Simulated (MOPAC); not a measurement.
# PM6 run of C3H4O3 (SMILES O=C1OCCO1)

Aim: a geometry optimisation of C3H4O3. 

The calculation is run with MOPAC 23.2.5.

3 further runs of the same task are left out: 3 set aside as unsound or not needed.

**The experiment to reproduce.**

From CRC Handbook of Chemistry and Physics, for the gas at 298.15 K: heat of formation -121.5 kcal/mol.

The results are compared with them further down.

### Step 1. Starting point

C3H4O3 has 10 atoms, charge 0, and is taken as a singlet. As SMILES, `O=C1OCCO1`. All atoms were displaced at random from a relaxed shape. The run starts from this shape.

Bond lengths: O1–C2 1.163 Å, C2–O3 1.341 Å, O3–C4 1.415 Å, C4–C5 1.537 Å, C2–O6 1.358 Å, C5–O6 1.383 Å, C4–H7 1.109 Å, C4–H8 1.086 Å, C5–H9 1.090 Å, C5–H10 1.108 Å. Some angles: O1–C2–O3 124.5°, O1–C2–O6 126.0°, O3–C2–O6 109.4°, C2–O3–C4 109.4°, O3–C4–C5 103.2°, C4–C5–O6 101.9°, C2–O6–C5 111.5°, O3–C4–H7 109.8°, O3–C4–H8 109.5°, C5–C4–H7 112.4°.

### Step 2. A geometry optimisation at PM6

Contents of input.mop:

```
ef cycles=300 gnorm=0.05 singlet disp precise mullik pm6 threads=1 aux(precision=6)
optimise of C3H4O3

O     -1.447027    -0.482679     2.184927
C     -0.807832    -0.279479     1.234421
O     -0.842909    -1.025725     0.120514
C      0.164430    -0.585849    -0.771080
C      0.512662     0.815358    -0.244913
O      0.060409     0.749948     1.060493
H      1.029662    -1.278041    -0.732611
H     -0.227956    -0.570220    -1.783092
H      1.582848     1.023687    -0.266888
H     -0.031469     1.610412    -0.792709
```

On the command line:

```bash
$ mopac input.mop
```

input.out:

```text
MOPAC v23.2.5
PM6 CALCULATION RESULTS
[...]
 *  GNORM      - EXIT WHEN GRADIENT NORM DROPS BELOW 0.050
[...]
           Empirical Formula: C3 H4 O3  =    10 atoms
      MOLECULAR POINT GROUP   :   C2
[...]
 CYCLE:     1 TIME:   0.000 TIME LEFT:  2.00D  GRAD.:   144.908 HEAT: -114.8328
[...]
 CYCLE:    32 TIME:   0.000 TIME LEFT:  2.00D  GRAD.:     0.041 HEAT: -123.3638
[...]
     SCF FIELD WAS ACHIEVED
[...]
                              SUM =       -123.36376 KCAL/MOL = FINAL HEAT OF FORMATION
          TOTAL ENERGY            =      -1296.34085 EV
          ELECTRONIC ENERGY       =      -4348.72280 EV
          CORE-CORE REPULSION     =       3052.38194 EV
          COSMO AREA              =        109.79 SQUARE ANGSTROMS
          COSMO VOLUME            =         94.70 CUBIC ANGSTROMS
          GRADIENT NORM           =          0.04116          =       0.01302 PER ATOM
          IONIZATION POTENTIAL    =         11.559253 EV
          HOMO LUMO ENERGIES (EV) =        -11.559  0.266
          NO. OF FILLED LEVELS    =         17
          MOLECULAR WEIGHT        =         88.0628         POINT GROUP:  C2v
[...]
                             CARTESIAN COORDINATES
   1    O       -1.470270807    -0.491176183     2.236903254
   2    C       -0.827046965    -0.277816649     1.257526046
   3    O       -0.722172689    -1.134124132     0.171702115
   4    C        0.144152418    -0.558752586    -0.847124678
   5    C        0.583750813     0.793036926    -0.263850233
   6    O       -0.071985822     0.863755861     1.034046170
   7    H        0.963605577    -1.283157662    -0.988232087
   8    H       -0.472864379    -0.484261588    -1.758096325
   9    H        1.664378887     0.872032957    -0.058596707
  10    H        0.227950528     1.671305944    -0.827909606
           Empirical Formula: C3 H4 O3  =    10 atoms
[...]
              NET ATOMIC CHARGES AND DIPOLE CONTRIBUTIONS
  ATOM NO.   TYPE          CHARGE      No. of ELECS.   s-Pop       p-Pop
    1          O          -0.403943        6.4039     1.84796     4.55598
    2          C           0.714639        3.2854     1.06336     2.22200
    3          O          -0.408445        6.4084     1.85956     4.54889
    4          C          -0.066777        4.0668     1.12192     2.94486
    5          C          -0.066796        4.0668     1.12191     2.94489
    6          O          -0.408443        6.4084     1.85955     4.54889
    7          H           0.159927        0.8401     0.84007
    8          H           0.159959        0.8400     0.84004
    9          H           0.159937        0.8401     0.84006
   10          H           0.159942        0.8401     0.84006
 DIPOLE           X         Y         Z       TOTAL
 POINT-CHG.     3.169     1.051    -4.824     5.866
 HYBRID        -0.238    -0.079     0.362     0.440
 SUM            2.931     0.972    -4.461     5.426
[...]
 * JOB ENDED NORMALLY *
[...]
```

Run time: 0.12 s. Hardware: 1 thread of Arm Neoverse N1, shared host.

Steps, from the record of the run:

| step | energy from the first frame kept (eV) | largest force (eV/Å) |
| --- | --- | --- |
| 0 | 0.0000 | 3.3188 |
| 2 | -0.2571 | 2.7010 |
| 4 | -0.3164 | 0.6760 |
| 6 | -0.3243 | 0.6872 |
| 8 | -0.3295 | 0.2592 |
| 10 | -0.3337 | 0.1937 |
| 12 | -0.3424 | 0.1014 |
| 14 | -0.3558 | 0.1456 |
| 16 | -0.3672 | 0.0864 |
| 18 | -0.3693 | 0.0545 |
| 20 | -0.3696 | 0.0159 |
| 22 | -0.3697 | 0.0146 |
| 24 | -0.3698 | 0.0167 |
| 26 | -0.3699 | 0.0105 |
| 28 | -0.3699 | 0.0044 |
| 30 | -0.3699 | 0.0018 |
| 31 | -0.3699 | 0.0013 |

After the run. Bond lengths: O1–C2 1.191 Å, C2–O3 1.387 Å, O3–C4 1.456 Å, C4–C5 1.536 Å, C2–O6 1.387 Å, C5–O6 1.456 Å, C4–H7 1.103 Å, C4–H8 1.103 Å, C5–H9 1.103 Å, C5–H10 1.103 Å. Some angles: O1–C2–O3 125.0°, O1–C2–O6 125.0°, O3–C2–O6 109.9°, C2–O3–C4 110.4°, O3–C4–C5 104.6°, C4–C5–O6 104.6°, C2–O6–C5 110.4°, O3–C4–H7 105.8°, O3–C4–H8 105.8°, C5–C4–H7 114.4°.

### Step 3. What came out

At PM6:

| quantity | value |
| --- | --- |
| total energy at the end | -47.63965 Eh |
| dipole moment | 5.43 D |
| HOMO energy | -11.56 eV |
| LUMO energy | 0.27 eV |
| HOMO–LUMO gap | 11.82 eV |
| heat of formation | -123.4 kcal/mol |

What this shows: At the final geometry: Bond lengths: O1–C2 1.191 Å, C2–O3 1.387 Å, O3–C4 1.456 Å, C4–C5 1.536 Å, C2–O6 1.387 Å, C5–O6 1.456 Å, C4–H7 1.103 Å, C4–H8 1.103 Å, C5–H9 1.103 Å, C5–H10 1.103 Å. Some angles: O1–C2–O3 125.0°, O1–C2–O6 125.0°, O3–C2–O6 109.9°, C2–O3–C4 110.4°, O3–C4–C5 104.6°, C4–C5–O6 104.6°, C2–O6–C5 110.4°, O3–C4–H7 105.8°, O3–C4–H8 105.8°, C5–C4–H7 114.4°. The optimisation took 31 steps and changed the energy by -0.370 eV. The measured heat of formation at 298 K is -121.5 kcal/mol (CRC Handbook of Chemistry and Physics); the method is off by -1.9 kcal/mol.
